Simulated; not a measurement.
# AlH2(CH2SiH3) (CH7AlSi): inputs that go wrong

2 inputs were typed for AlH2(CH2SiH3) (CH7AlSi). Each is run as it stands; the log then has to tell whether the result can be used.

Method: the settings change from run to run; program: unnamed code, Gaussian basis.

1 further run of the same task is left out (it didn't finish).

## Step 1: The relaxed structure

The structure was relaxed beforehand with r2SCAN-D4 in a triple-zeta def2 set.

10 atoms, charge 0, spin multiplicity 1.

Atoms are counted from 1 here; the program's logs count them from 0.

Bond lengths: Al1–H2 1.586 Å, Al1–H3 1.586 Å, Al1–C4 1.947 Å, C4–Si5 1.868 Å, C4–H6 1.097 Å, C4–H7 1.097 Å, Si5–H8 1.489 Å, Si5–H9 1.489 Å, Si5–H10 1.488 Å. Angles: H2–Al1–H3 120.3°, H2–Al1–C4 119.8°, H3–Al1–C4 119.9°, Al1–C4–Si5 114.2°, Al1–C4–H6 109.9°, Al1–C4–H7 109.8°, Si5–C4–H6 107.3°, Si5–C4–H7 107.3°, H6–C4–H7 108.0°, C4–Si5–H8 110.5°, C4–Si5–H9 110.4°, C4–Si5–H10 112.6°, H8–Si5–H9 107.4°, H8–Si5–H10 107.8°, H9–Si5–H10 107.9°.

Geometry (Å):

```xyz
10
charge 0, multiplicity 1
Al    0.8554    1.4276   -0.6890
H     2.4405    1.4247   -0.6234
H     0.0564    2.7981   -0.6994
C    -0.1143   -0.2596   -0.7332
Si   -0.5774   -0.9226    0.9507
H    -1.0435   -0.1412   -1.3034
H     0.4936   -1.0253   -1.2299
H     0.6413   -1.1356    1.7794
H    -1.4430    0.0501    1.6727
H    -1.3089   -2.2162    0.8755
```

## Step 2: Attempt 1

File in.yaml:

```yaml
crystal:
  periodic: [false, false, false]
  atoms:
    - {symbol: Al, position_ang: [0.855381, 1.427610, -0.688989]}
    - {symbol: H, position_ang: [2.440498, 1.424675, -0.623425]}
    - {symbol: H, position_ang: [0.056377, 2.798125, -0.699389]}
    - {symbol: C, position_ang: [-0.114308, -0.259618, -0.733210]}
    - {symbol: Si, position_ang: [-0.577368, -0.922627, 0.950692]}
    - {symbol: H, position_ang: [-1.043531, -0.141152, -1.303350]}
    - {symbol: H, position_ang: [0.493620, -1.025255, -1.229915]}
    - {symbol: H, position_ang: [0.641326, -1.135625, 1.779409]}
    - {symbol: H, position_ang: [-1.443050, 0.050073, 1.672714]}
    - {symbol: H, position_ang: [-1.308944, -2.216207, 0.875473]}
basis:
  gaussian: {orbitals: cc-pVTZ-rifit, fitting: {mean_field: cc-pVTZ-jkfit}}
hamiltonian: {xc: {name: PBE0-DH}}
output: {forces: true}
```

On the command line:

```console
> dft run in.yaml --threads 4 --pin off --events-out ev --progress --plain --max-ram 3916MiB
```

The log of the run, cut to the lines that bear on the results:

```text
Functional definition: PBE0-DH
  name "PBE0-DH"
  cite "Brémond & Adamo, J. Chem. Phys. 135, 024106 (2011) doi:10.1063/1.3604569"
  cite "Perdew, Burke & Ernzerhof, Phys. Rev. Lett. 77, 3865 (1996) doi:10.1103/PhysRevLett.77.3865"
[...]
531 factors; integrals over basis functions are off by at most 6.4e0 eV
[...]
mean field -15394.83584449 eV, -565.7497822905 hartree, gradient 2.2e-6 eV, S^2 0.000000; 0 other end points of the search recorded, 0 dependent functions left out
11 core orbitals not correlated: weight in the atoms' cores, before any rotation towards them, 1.000 or more for the frozen orbitals, at most 0.000 for the correlated occupied ones
reference -15394.83586398 eV, -565.7497830067 hartree; 9, 9 occupied and 515, 515 virtual orbitals, 531 factors
second order -14.02202122 eV of doubles, -0.00000000 eV of singles
[...]
Total energy: -15396.58861663 eV, -565.8141954786 hartree
Atom 0 at     0.855381     1.427610    -0.688989 Å, force    -0.110592    -0.186816     0.057608 eV/Å
Atom 1 at     2.440498     1.424675    -0.623425 Å, force    -0.222807     0.019342    -0.018568 eV/Å
Atom 2 at     0.056377     2.798125    -0.699389 Å, force     0.128805    -0.184037    -0.008298 eV/Å
Atom 3 at    -0.114308    -0.259618    -0.733210 Å, force    -0.012135    -0.039807    -0.155206 eV/Å
Atom 4 at    -0.577368    -0.922627     0.950692 Å, force     0.011048     0.025669     0.073339 eV/Å
Atom 5 at    -1.043531    -0.141152    -1.303350 Å, force     0.329328    -0.036066     0.217070 eV/Å
Atom 6 at     0.493620    -1.025255    -1.229915 Å, force    -0.214143     0.274814     0.191348 eV/Å
Atom 7 at     0.641326    -1.135625     1.779409 Å, force    -0.237514     0.045841    -0.181555 eV/Å
Atom 8 at    -1.443050     0.050073     1.672714 Å, force     0.174146    -0.188145    -0.160404 eV/Å
Atom 9 at    -1.308944    -2.216207     0.875473 Å, force     0.153864     0.269205    -0.015333 eV/Å
Dipole moment:    -0.051151    -0.102048    -0.170378 e Å
```

Wall time 24 s (4 threads of Arm Neoverse V1, shared host); peak memory 1.4 GiB.

Diagnosis: It ended without an error, which proves nothing about the input. The set cc-pVTZ-rifit is made for fitting, not for orbitals. Its energy is that of an unsuitable basis. Fix: name an orbital basis such as cc-pVTZ, and keep the fitting set for the fitting key.

## Step 3: Attempt 2

File in.yaml:

```yaml
crystal:
  periodic: [false, false, false]
  atoms:
    - {symbol: Al, position_ang: [0.855381, 1.427610, -0.688989]}
    - {symbol: H, position_ang: [2.440498, 1.424675, -0.623425]}
    - {symbol: H, position_ang: [0.056377, 2.798125, -0.699389]}
    - {symbol: C, position_ang: [-0.114308, -0.259618, -0.733210]}
    - {symbol: Si, position_ang: [-0.577368, -0.922627, 0.950692]}
    - {symbol: H, position_ang: [-1.043531, -0.141152, -1.303350]}
    - {symbol: H, position_ang: [0.493620, -1.025255, -1.229915]}
    - {symbol: H, position_ang: [0.641326, -1.135625, 1.779409]}
    - {symbol: H, position_ang: [-1.443050, 0.050073, 1.672714]}
    - {symbol: H, position_ang: [-1.308944, -2.216207, 0.875473]}
basis:
  gaussian: {orbitals: "6-311G**"}
hamiltonian: {xc: {name: B2GP-PLYP}, pseudopotentials: {relativity: scalar}}
output: {forces: true}
```

The command is unchanged.

The log of the run:

```text
Error: <dir> can't be read: No such file or directory (os error 2)
```

Wall time 0.05 s (4 threads of Arm Neoverse V1, shared host).

What is wrong: The run ended at the input check. Its message: «<dir> can't be read: No such file or directory (os error 2)» The program finds no basis under the name given. Fix: name a listed orbital basis.

## Step 4: How the tries ended

| attempt | level | ended | cause | time |
| --- | --- | --- | --- | --- |
| 1 | PBE0-DH/cc-pVTZ-rifit | converged | the set cc-pVTZ-rifit is made for fitting, not for orbitals | 24 s |
| 2 | B2GP-PLYP/6-311G** | refused | the program finds no basis under the name given | 0.05 s |

In words: 1 converged, 1 refused. A refusal costs next to no computing time. The dangerous case is the input that converges on a wrong geometry, charge, spin, basis or grid: often only a look at the input shows it.
